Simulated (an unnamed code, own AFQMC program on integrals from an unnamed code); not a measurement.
**AlO (doublet): quantum Monte Carlo beside coupled cluster at distance Al1–O2 = 2.274 Å, 6-31G**

Aim: compute AlO (doublet) with auxiliary-field quantum Monte Carlo on the same integrals as coupled cluster, and set the energies side by side.

Method: 6-31G, frozen cores; program: unnamed code, Gaussian basis, and an in-house AFQMC program on its integrals; all values are calculated.

To be run: Full CI; PBE (unrestricted); r2SCAN (unrestricted); PBE0 (unrestricted); B3LYP (unrestricted); wB97M-V (unrestricted); B2PLYP (unrestricted); CCSD(T) on UHF; Full CI; Full CI (quartet); CCSDT(Q) on UHF; CCSDTQ on UHF; Phaseless AFQMC, CISD trial on UHF; Phaseless AFQMC, single-determinant trial on UHF; Free-projection AFQMC, first-order trial on UHF; Phaseless AFQMC, CID trial on UHF.

8 further runs of the same task are left out: 1 for a known fault of the program, 7 that didn't finish.

### Step 1. The system

The geometry derives from a PBE0/def2-TZVP stationary point (not a proven minimum). One bond is set to the value named and the two fragments are kept rigid.

2 atoms, charge 0, spin multiplicity 2.

Atoms are counted from 1 here; the program's logs count them from 0.

Bond lengths: Al1–O2 2.274 Å.

### Step 2. Full CI

File in.yaml:

```yaml
crystal:
  periodic: [false, false, false]
  atoms:
    - {symbol: Al, position_ang: [0.000000, 0.000000, 0.000000]}
    - {symbol: O, position_ang: [0.000000, 0.000000, 2.274000]}
basis:
  gaussian: {orbitals: 6-31G}
magnetization: {spin_polarized: false, initial_magnetization: 1}
correlation: {method: fci, electrons: outside_noble_gas}
```

Command:

```console
> dft run in.yaml --threads 1 --pin off --events-out ev --progress --plain --max-ram 24576MiB --backend cuda --devices 0, --max-vram 18GiB
```

Output (excerpt; [...] marks lines left out):

```text
Functional definition: HF
  name "HF"
  cite "Fock, Z. Phys. 61, 126 (1930) doi:10.1007/BF01340294"
  parent pbe
[...]
385 factors; integrals over basis functions are off by at most 3.2e-8 eV
[...]
mean field -8617.23398005 eV, -316.6775077958 hartree, gradient 2.5e-6 eV, S^2 0.750000; 11 other end points of the search recorded, 0 dependent functions left out
[...]
determinant -8617.23398005 eV, -316.6775077958 hartree, with singles and doubles -8621.06705078 eV, -316.8183705471 hartree
determinant -8616.35083922 eV, -316.6450529688 hartree, with singles and doubles -8620.40567988 eV, -316.7940656149 hartree
6 core orbitals not correlated: weight in the atoms' cores, before any rotation towards them, 1.000 or more for the frozen orbitals, at most 0.000 for the correlated occupied ones
reference -8617.23398005 eV, -316.6775077958 hartree; 5, 4 occupied and 11, 12 virtual orbitals, 385 factors
state -8621.20162084 eV, -316.8233159056 hartree
Total energy: -8621.20162084 eV, -316.8233159056 hartree
```

Wall time 50 s (1 × NVIDIA H100 80GB HBM3 with 1 thread of AMD EPYC 7R13 (Zen 3), shared host); peak host memory 1.5 GiB.

From the report: 1,987,440 determinants, symmetry B1.

### Step 3. PBE (unrestricted)

File in.yaml:

```yaml
crystal:
  periodic: [false, false, false]
  atoms:
    - {symbol: Al, position_ang: [0.000000, 0.000000, 0.000000]}
    - {symbol: O, position_ang: [0.000000, 0.000000, 2.274000]}
basis:
  gaussian: {orbitals: 6-31G}
magnetization: {spin_polarized: true, initial_magnetization: 1}
hamiltonian: {xc: {name: PBE}}
output: {orbitals: {seedname: orbitals}}
```

Command:

```console
> dft run in.yaml --threads 1 --pin off --events-out ev --progress --plain --max-ram 8192MiB --backend cpu
```

Output:

```text
Functional definition: PBE
  name "PBE"
  cite "Perdew, Burke & Ernzerhof, Phys. Rev. Lett. 77, 3865 (1996) doi:10.1103/PhysRevLett.77.3865"
  parent pbe
  parameter kappa = 0.804
  parameter beta = 0.06672455060314922
  exchange = pbe_x(kappa = kappa, mu = beta*pi^2/3)
  correlation = pbe_c(beta = beta)
213 factors; integrals over basis functions are off by at most 2.1e-4 eV
mean field evaluation 1: about -8614.2241 eV, gradient 5.7e1 eV
mean field evaluation 2: about -8315.5656 eV, gradient 1.4e2 eV
mean field evaluation 4: about -8633.7154 eV, gradient 1.0e1 eV
mean field evaluation 8: about -8634.3571 eV, gradient 3.2e-1 eV
mean field evaluation 16: about -8634.3591 eV, gradient 2.8e-5 eV
mean field evaluation 32: about -8633.9251 eV, gradient 2.6e-6 eV
mean field evaluation 64: about -8634.3591 eV, gradient 4.0e-6 eV
mean field -8634.35906807 eV, -317.3068431727 hartree, gradient 4.0e-6 eV, S^2 0.764434; 5 other end points of the search recorded, 0 dependent functions left out
reference -8634.35909563 eV, -317.3068441856 hartree; 11, 10 occupied and 11, 12 virtual orbitals, 213 factors
Total energy: -8634.35909563 eV, -317.3068441856 hartree
```

It took 1.3 s on 1 thread of AMD EPYC 7R13 (Zen 3), shared host; peak memory 1.5 GiB.

From the report: ⟨S²⟩ of the determinant 0.764 (pure doublet: 0.75).

### Step 4. r2SCAN (unrestricted)

Edit in.yaml of step 3 so:

```diff
@@ -8,3 +8,2 @@
 magnetization: {spin_polarized: true, initial_magnetization: 1}
-hamiltonian: {xc: {name: PBE}}
-output: {orbitals: {seedname: orbitals}}
+hamiltonian: {xc: {name: r2SCAN}}
```

Same command.

Output (excerpt; [...] marks lines left out):

```text
Functional definition: r2SCAN
  name "r2SCAN"
  cite "Furness, Kaplan, Ning, Perdew & Sun, J. Phys. Chem. Lett. 11, 8208 (2020) doi:10.1021/acs.jpclett.0c02405"
  cite "Furness, Kaplan, Ning, Perdew & Sun, J. Phys. Chem. Lett. 11, 9248 (2020) doi:10.1021/acs.jpclett.0c03077"
  parent r2scan
[...]
213 factors; integrals over basis functions are off by at most 2.1e-4 eV
[...]
mean field -8638.27994019 eV, -317.4509325657 hartree, gradient 1.7e-5 eV, S^2 0.770767; 8 other end points of the search recorded, 0 dependent functions left out
reference -8638.27995237 eV, -317.4509330133 hartree; 11, 10 occupied and 11, 12 virtual orbitals, 213 factors
Total energy: -8638.27995237 eV, -317.4509330133 hartree
```

Wall time 3.9 s (1 thread of AMD EPYC 7R13 (Zen 3), shared host); peak memory 1.5 GiB.

From the report: ⟨S²⟩ of the determinant 0.771 (pure doublet: 0.75).

### Step 5. PBE0 (unrestricted)

Edit in.yaml of step 4 so:

```diff
@@ -8,2 +8,3 @@
 magnetization: {spin_polarized: true, initial_magnetization: 1}
-hamiltonian: {xc: {name: r2SCAN}}
+hamiltonian: {xc: {name: PBE0}}
+output: {orbitals: {seedname: orbitals}}
```

Launched as before.

Output (excerpt; [...] marks lines left out):

```text
Functional definition: PBE0
  name "PBE0"
  cite "Adamo & Barone, J. Chem. Phys. 110, 6158 (1999) doi:10.1063/1.478522"
  cite "Perdew, Burke & Ernzerhof, Phys. Rev. Lett. 77, 3865 (1996) doi:10.1103/PhysRevLett.77.3865"
  parent pbe
[...]
213 factors; integrals over basis functions are off by at most 2.1e-4 eV
[...]
mean field -8634.79173526 eV, -317.3227433988 hartree, gradient 1.3e-5 eV, S^2 0.764377; 3 other end points of the search recorded, 0 dependent functions left out
reference -8634.79175608 eV, -317.3227441639 hartree; 11, 10 occupied and 11, 12 virtual orbitals, 213 factors
Total energy: -8634.79175608 eV, -317.3227441639 hartree
```

Run time: 1.3 s. Hardware: 1 thread of AMD EPYC 7R13 (Zen 3), shared host; peak memory 1.5 GiB.

From the report: ⟨S²⟩ of the determinant 0.764 (pure doublet: 0.75).

### Step 6. B3LYP (unrestricted)

Edit in.yaml of step 5 so:

```diff
@@ -8,3 +8,2 @@
 magnetization: {spin_polarized: true, initial_magnetization: 1}
-hamiltonian: {xc: {name: PBE0}}
-output: {orbitals: {seedname: orbitals}}
+hamiltonian: {xc: {name: B3LYP}}
```

The command is unchanged.

Output (excerpt; [...] marks lines left out):

```text
Functional definition: B3LYP
  name "B3LYP"
  cite "Stephens, Devlin, Chabalowski & Frisch, J. Phys. Chem. 98, 11623 (1994) doi:10.1021/j100096a001"
  cite "Becke, Phys. Rev. A 38, 3098 (1988) doi:10.1103/PhysRevA.38.3098"
  cite "Lee, Yang & Parr, Phys. Rev. B 37, 785 (1988) doi:10.1103/PhysRevB.37.785"
  cite "Vosko, Wilk & Nusair, Can. J. Phys. 58, 1200 (1980) doi:10.1139/p80-159"
[...]
213 factors; integrals over basis functions are off by at most 2.1e-4 eV
[...]
mean field -8640.75066214 eV, -317.5417299224 hartree, gradient 1.0e-5 eV, S^2 0.763634; 4 other end points of the search recorded, 0 dependent functions left out
reference -8640.75082951 eV, -317.5417360731 hartree; 11, 10 occupied and 11, 12 virtual orbitals, 213 factors
Total energy: -8640.75082951 eV, -317.5417360731 hartree
```

It took 1.4 s on 1 thread of AMD EPYC 7R13 (Zen 3), shared host; peak memory 1.5 GiB.

From the report: ⟨S²⟩ of the determinant 0.764 (pure doublet: 0.75).

### Step 7. wB97M-V (unrestricted)

Edit in.yaml of step 6 so:

```diff
@@ -8,2 +8,3 @@
 magnetization: {spin_polarized: true, initial_magnetization: 1}
-hamiltonian: {xc: {name: B3LYP}}
+hamiltonian: {xc: {name: wB97M-V}}
+output: {orbitals: {seedname: orbitals}}
```

Launched as before.

Output (excerpt; [...] marks lines left out):

```text
Functional definition: wB97M-V
  name "wB97M-V"
  cite "Mardirossian & Head-Gordon, J. Chem. Phys. 144, 214110 (2016) doi:10.1063/1.4952647"
  cite "Becke, J. Chem. Phys. 107, 8554 (1997) doi:10.1063/1.475007"
  cite "Vydrov & Van Voorhis, J. Chem. Phys. 133, 244103 (2010) doi:10.1063/1.3521275"
  # Of w^i u^j: cxij and so on, Table III.
[...]
  gx(w, u) = 1 - cx + cx01*u + cx10*w
  gss(w, u) = css00 + css04*u^4 + css10*w + css20*w^2 + css43*w^4*u^3
  gos(w, u) = cos00 + cos10*w + (cos20 + cos21*u)*w^2 + (cos60 + cos61*u)*w^6
[...]
      + integral(e_c_pw_mod_opposite_spin*gos(b97_w_opposite, b97_u_opposite)) + vv10(b, c)
213 factors; integrals over basis functions are off by at most 2.1e-4 eV
108 factors; integrals over basis functions are off by at most 2.7e-6 eV
[...]
mean field -8639.28132505 eV, -317.4877327803 hartree, gradient 1.7e-5 eV, S^2 0.761961; 3 other end points of the search recorded, 0 dependent functions left out
reference -8639.28135750 eV, -317.4877339729 hartree; 11, 10 occupied and 11, 12 virtual orbitals, 213 factors
Total energy: -8639.28135750 eV, -317.4877339729 hartree
```

Run time: 5.5 s. Hardware: 1 thread of AMD EPYC 7R13 (Zen 3), shared host; peak memory 1.5 GiB.

From the report: ⟨S²⟩ of the determinant 0.762 (pure doublet: 0.75).

### Step 8. B2PLYP (unrestricted)

Edit in.yaml of step 7 so:

```diff
@@ -8,3 +8,3 @@
 magnetization: {spin_polarized: true, initial_magnetization: 1}
-hamiltonian: {xc: {name: wB97M-V}}
-output: {orbitals: {seedname: orbitals}}
+hamiltonian: {xc: {name: B2PLYP}}
+correlation: {electrons: outside_noble_gas}
```

Launched as before.

Output (excerpt; [...] marks lines left out):

```text
Functional definition: B2PLYP
  name "B2PLYP"
  cite "Grimme, J. Chem. Phys. 124, 034108 (2006) doi:10.1063/1.2148954"
  cite "Becke, Phys. Rev. A 38, 3098 (1988) doi:10.1103/PhysRevA.38.3098"
  cite "Lee, Yang & Parr, Phys. Rev. B 37, 785 (1988) doi:10.1103/PhysRevB.37.785"
[...]
213 factors; integrals over basis functions are off by at most 2.1e-4 eV
[...]
mean field -8633.49820668 eV, -317.2752071001 hartree, gradient 2.3e-6 eV, S^2 0.766453; 5 other end points of the search recorded, 0 dependent functions left out
6 core orbitals not correlated: weight in the atoms' cores, before any rotation towards them, 1.000 or more for the frozen orbitals, at most 0.000 for the correlated occupied ones
reference -8633.49831068 eV, -317.2752109222 hartree; 5, 4 occupied and 11, 12 virtual orbitals, 213 factors
second order -4.47197073 eV of doubles, -0.00000000 eV of singles
Total energy: -8634.70574278 eV, -317.3195832334 hartree
```

It took 2.1 s on 1 thread of AMD EPYC 7R13 (Zen 3), shared host; peak memory 1.5 GiB.

From the report: ⟨S²⟩ of the determinant 0.766 (pure doublet: 0.75).

### Step 9. CCSD(T) on UHF

Edit in.yaml of step 8 so:

```diff
@@ -8,3 +8,2 @@
 magnetization: {spin_polarized: true, initial_magnetization: 1}
-hamiltonian: {xc: {name: B2PLYP}}
-correlation: {electrons: outside_noble_gas}
+correlation: {method: ccsd_t, electrons: outside_noble_gas, hamiltonian_folder: ham}
```

Command:

```console
> dft run in.yaml --threads 1 --pin off --events-out ev --progress --plain --max-ram 24576MiB --backend cuda --devices 0, --max-vram 18GiB
```

Output (excerpt; [...] marks lines left out):

```text
Functional definition: HF
  name "HF"
  cite "Fock, Z. Phys. 61, 126 (1930) doi:10.1007/BF01340294"
  parent pbe
[...]
213 factors; integrals over basis functions are off by at most 2.1e-4 eV
[...]
mean field -8617.28793966 eV, -316.6794907748 hartree, gradient 7.2e-6 eV, S^2 0.782649; 22 other end points of the search recorded, 0 dependent functions left out
determinant -8617.28793966 eV, -316.6794907748 hartree, with singles and doubles -8621.06600475 eV, -316.8183321063 hartree
determinant -8616.42665650 eV, -316.6478392025 hartree, with singles and doubles -8620.40807074 eV, -316.7941534774 hartree
determinant -8615.44061190 eV, -316.6116027318 hartree, with singles and doubles -8618.13211260 eV, -316.7105135582 hartree
determinant -8614.83611351 eV, -316.5893878260 hartree, with singles and doubles -8618.09724394 eV, -316.7092321587 hartree
determinant -8614.53890639 eV, -316.5784656656 hartree, with singles and doubles -8617.79882417 eV, -316.6982654344 hartree
determinant -8614.44752572 eV, -316.5751074880 hartree, with singles and doubles -8617.67785655 eV, -316.6938199563 hartree
determinant -8613.91864766 eV, -316.5556715776 hartree, with singles and doubles -8616.51217952 eV, -316.6509821155 hartree
6 core orbitals not correlated: weight in the atoms' cores, before any rotation towards them, 1.000 or more for the frozen orbitals, at most 0.000 for the correlated occupied ones
reference -8617.28793966 eV, -316.6794907748 hartree; 5, 4 occupied and 11, 12 virtual orbitals, 213 factors
second order -3.25948673 eV of doubles, -0.00000000 eV of singles
cycle   1  -3.77936888 eV  change   -1.3e-3 eV  update   3.0e-3
[...]
cycle  10  -3.78483035 eV  change    2.5e-9 eV  update   5.9e-6
perturbative correction -0.09127417 eV, -0.0033542637 hartree
Total energy: -8621.16404418 eV, -316.8219349886 hartree
```

It took 51 s on 1 × NVIDIA H100 80GB HBM3 with 1 thread of AMD EPYC 7R13 (Zen 3), shared host; peak host memory 1.5 GiB.

From the report: ⟨S²⟩ of the determinant 0.783 (pure doublet: 0.75); correlation -3.8761 eV; T1 0.035; largest double amplitude 0.08.

This run also writes the integrals to the folder ham.

### Step 10. Full CI

File in.yaml:

```yaml
hamiltonian:
  integrals:
    folder: ../ham
correlation: {method: fci}
```

Launched as before.

Output:

```text
Functional definition: HF
  name "HF"
  cite "Fock, Z. Phys. 61, 126 (1930) doi:10.1007/BF01340294"
  parent pbe
  exchange = exact_x
  correlation = 0
reference -8617.28793966 eV, -316.6794907748 hartree; 5, 4 occupied and 11, 12 virtual orbitals, 213 factors
state -8621.20180843 eV, -316.8233227994 hartree
Total energy: -8621.20180843 eV, -316.8233227994 hartree
```

It took 39 s on 1 × NVIDIA H100 80GB HBM3 with 1 thread of AMD EPYC 7R13 (Zen 3), shared host; peak host memory 1.5 GiB.

From the report: 1,987,440 determinants.

### Step 11. Full CI (quartet)

File in.yaml:

```yaml
crystal:
  periodic: [false, false, false]
  atoms:
    - {symbol: Al, position_ang: [0.000000, 0.000000, 0.000000]}
    - {symbol: O, position_ang: [0.000000, 0.000000, 2.274000]}
basis:
  gaussian: {orbitals: 6-31G}
magnetization: {spin_polarized: false, initial_magnetization: 3}
correlation: {method: fci, electrons: outside_noble_gas}
```

The command is unchanged.

Output (excerpt; [...] marks lines left out):

```text
Functional definition: HF
  name "HF"
  cite "Fock, Z. Phys. 61, 126 (1930) doi:10.1007/BF01340294"
  parent pbe
[...]
386 factors; integrals over basis functions are off by at most 3.2e-8 eV
[...]
mean field -8615.51300935 eV, -316.6142632893 hartree, gradient 1.8e-6 eV, S^2 3.750000; 19 other end points of the search recorded, 0 dependent functions left out
[...]
determinant -8615.51300935 eV, -316.6142632893 hartree, with singles and doubles -8618.63642486 eV, -316.7290466919 hartree
determinant -8615.42341556 eV, -316.6109707781 hartree, with singles and doubles -8618.51172731 eV, -316.7244641414 hartree
determinant -8613.00446724 eV, -316.5220760671 hartree, with singles and doubles -8616.07927345 eV, -316.6350731110 hartree
determinant -8615.51300935 eV, -316.6142632893 hartree, with singles and doubles -8618.65813035 eV, -316.7298443539 hartree
determinant -8615.42341556 eV, -316.6109707781 hartree, with singles and doubles -8618.52039614 eV, -316.7247827151 hartree
6 core orbitals not correlated: weight in the atoms' cores, before any rotation towards them, 1.000 or more for the frozen orbitals, at most 0.000 for the correlated occupied ones
reference -8615.51300935 eV, -316.6142632893 hartree; 6, 3 occupied and 10, 13 virtual orbitals, 386 factors
state -8618.85116569 eV, -316.7369382719 hartree
Total energy: -8618.85116569 eV, -316.7369382719 hartree
```

Run time: 55 s. Hardware: 1 × NVIDIA H100 80GB HBM3 with 1 thread of AMD EPYC 7R13 (Zen 3), shared host; peak host memory 1.5 GiB.

From the report: 1,120,064 determinants, symmetry A1.

### Step 12. CCSDT(Q) on UHF

File in.yaml:

```yaml
crystal:
  periodic: [false, false, false]
  atoms:
    - {symbol: Al, position_ang: [0.000000, 0.000000, 0.000000]}
    - {symbol: O, position_ang: [0.000000, 0.000000, 2.274000]}
basis:
  gaussian: {orbitals: 6-31G}
magnetization: {spin_polarized: true, initial_magnetization: 1}
correlation: {method: ccsdt_q, electrons: outside_noble_gas}
```

The command is unchanged.

Output (excerpt; [...] marks lines left out):

```text
Functional definition: HF
  name "HF"
  cite "Fock, Z. Phys. 61, 126 (1930) doi:10.1007/BF01340294"
  parent pbe
[...]
385 factors; integrals over basis functions are off by at most 3.2e-8 eV
[...]
mean field -8617.28798659 eV, -316.6794924997 hartree, gradient 7.3e-6 eV, S^2 0.782651; 24 other end points of the search recorded, 0 dependent functions left out
determinant -8617.28798659 eV, -316.6794924997 hartree, with singles and doubles -8621.06610234 eV, -316.8183356924 hartree
determinant -8616.42671718 eV, -316.6478414325 hartree, with singles and doubles -8620.40818947 eV, -316.7941578404 hartree
determinant -8615.44070089 eV, -316.6116060024 hartree, with singles and doubles -8618.13224755 eV, -316.7105185175 hartree
determinant -8614.83622671 eV, -316.5893919859 hartree, with singles and doubles -8618.09739294 eV, -316.7092376343 hartree
determinant -8614.53902333 eV, -316.5784699630 hartree, with singles and doubles -8617.79897965 eV, -316.6982711480 hartree
determinant -8614.44764518 eV, -316.5751118782 hartree, with singles and doubles -8617.67802131 eV, -316.6938260112 hartree
determinant -8613.91872397 eV, -316.5556743820 hartree, with singles and doubles -8616.51230531 eV, -316.6509867383 hartree
6 core orbitals not correlated: weight in the atoms' cores, before any rotation towards them, 1.000 or more for the frozen orbitals, at most 0.000 for the correlated occupied ones
reference -8617.28798659 eV, -316.6794924997 hartree; 5, 4 occupied and 11, 12 virtual orbitals, 385 factors
second order -3.25955348 eV of doubles, -0.00000000 eV of singles
cycle   1  -3.44963321 eV  change   -1.9e-1 eV  update   1.1e-1
[...]
cycle  27  -3.89859837 eV  change   -1.2e-7 eV  update   7.7e-7
perturbative correction -0.02223424 eV, -0.0008170934 hartree
Total energy: -8621.20881920 eV, -316.8235804406 hartree
```

Run time: 46 s. Hardware: 1 × NVIDIA H100 80GB HBM3 with 1 thread of AMD EPYC 7R13 (Zen 3), shared host; peak host memory 1.5 GiB.

From the report: ⟨S²⟩ of the determinant 0.783 (pure doublet: 0.75); correlation -3.9208 eV; T1 0.037; largest double amplitude 0.08.

### Step 13. CCSDTQ on UHF

Edit in.yaml of step 12 so:

```diff
@@ -8,2 +8,2 @@
 magnetization: {spin_polarized: true, initial_magnetization: 1}
-correlation: {method: ccsdt_q, electrons: outside_noble_gas}
+correlation: {method: ccsdtq, electrons: outside_noble_gas}
```

The command is unchanged.

Output (excerpt; [...] marks lines left out):

```text
Functional definition: HF
  name "HF"
  cite "Fock, Z. Phys. 61, 126 (1930) doi:10.1007/BF01340294"
  parent pbe
[...]
385 factors; integrals over basis functions are off by at most 3.2e-8 eV
[...]
mean field -8617.28798659 eV, -316.6794924997 hartree, gradient 7.3e-6 eV, S^2 0.782651; 24 other end points of the search recorded, 0 dependent functions left out
determinant -8617.28798659 eV, -316.6794924997 hartree, with singles and doubles -8621.06610234 eV, -316.8183356924 hartree
determinant -8616.42671718 eV, -316.6478414325 hartree, with singles and doubles -8620.40818947 eV, -316.7941578404 hartree
determinant -8615.44070089 eV, -316.6116060024 hartree, with singles and doubles -8618.13224755 eV, -316.7105185175 hartree
determinant -8614.83622671 eV, -316.5893919859 hartree, with singles and doubles -8618.09739294 eV, -316.7092376343 hartree
determinant -8614.53902333 eV, -316.5784699630 hartree, with singles and doubles -8617.79897965 eV, -316.6982711480 hartree
determinant -8614.44764518 eV, -316.5751118782 hartree, with singles and doubles -8617.67802131 eV, -316.6938260112 hartree
determinant -8613.91872397 eV, -316.5556743820 hartree, with singles and doubles -8616.51230531 eV, -316.6509867383 hartree
6 core orbitals not correlated: weight in the atoms' cores, before any rotation towards them, 1.000 or more for the frozen orbitals, at most 0.000 for the correlated occupied ones
reference -8617.28798659 eV, -316.6794924997 hartree; 5, 4 occupied and 11, 12 virtual orbitals, 385 factors
second order -3.25955348 eV of doubles, -0.00000000 eV of singles
cycle   1  -3.44963481 eV  change   -1.9e-1 eV  update   1.1e-1
[...]
cycle  32  -3.91423020 eV  change    2.2e-7 eV  update   1.0e-6
Total energy: -8621.20221680 eV, -316.8233378065 hartree
```

Run time: 75 s. Hardware: 1 × NVIDIA H100 80GB HBM3 with 1 thread of AMD EPYC 7R13 (Zen 3), shared host; peak host memory 1.5 GiB.

From the report: ⟨S²⟩ of the determinant 0.783 (pure doublet: 0.75); correlation -3.9142 eV; T1 0.036; largest double amplitude 0.08.

(Continued in part 2 of 2.)
